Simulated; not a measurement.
YN (rock salt): measured values beside static-lattice DFT from the program (plane waves, PAW), each functional on its own relaxed cell.

Basis and source of the measured values:
- a, V: temperature not stated; as given in G. Soto, M.G. Moreno-Armenta, A. Reyes-Serrato, Computational Materials Science (2007), arXiv:cond-mat/0703568
- ΔH_f: room temperature; 298 K; as given in Rico Friedrich, Stefano Curtarolo, The Journal of Chemical Physics (2024), arXiv:2310.18187

| quantity | measured | HSE06 | PBE | PBEsol | r²SCAN |
|---|---|---|---|---|---|
| a (Å) | [?] | 4.882 | 4.906 | 4.856 | 4.896 |
| V (Å³/atom) | [?] | 14.54 | 14.76 | 14.31 | 14.67 |
| ΔH_f (eV/atom) | [?] | – | -1.69 | -1.84 | -1.97 |

### Question
Fill in the missing entries.

### Answer

- a (Å), measured: 4.877
- V (Å³/atom), measured: 14.50
- ΔH_f (eV/atom), measured: -1.55

Where the basis is not the static lattice, differences also hold thermal and zero-point effects, which the calculations leave out.

All cells were relaxed under the symmetry of their starts (and spin orders); stability against distortions was not tested throughout. Rows with no word on spin ran without spin polarisation. Scalar-relativistic: spin–orbit coupling is off unless named, which matters more the heavier the elements.

Potentials: the later of the program's two PAW sets.

The program is a plane-wave DFT code.

Formation energies count from the lowest solids of the elements computed at the same level, not from gases.
